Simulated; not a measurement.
LuBrO in space group P4/nmm (No. 129; Lu on 2c, Br on 2c, O on 2b) is relaxed with plane-wave PAW r²SCAN+D4. What lattice parameters of the conventional cell result?

a = 3.748 Å, c = 8.436 Å.

Give the free coordinates with the occupied sites.

In one choice of origin and axes:

```csv
atom,site,symmetry,x,y,z
Lu,2c,4mm,0.0000,0.5000,0.3689
Br,2c,4mm,0.5000,0.0000,0.1743
O,2b,-4m2,0.5000,0.5000,0.5000
```

Is it a metal or does it have a gap at this level?

A gap of 4.84 eV, direct.

The measured cell (COD 2214421, doi:10.1107/S1600536807027821; 293 K, pressure taken as ambient) has 19.73 Å³ per atom; the computed volume differs by 0.1 %, which includes thermal expansion and zero-point motion.

A phase with this formula and space group has been measured at room temperature (as given in COD 2214421: Acta Crystallographica Section E 63, i156 (2007)). The r²SCAN+D4 relaxation kept the symmetry of its start; its stability against distortions is not shown here. Spin–orbit coupling is left out wherever it is not named.

Potentials: the later of the program's two PAW sets.
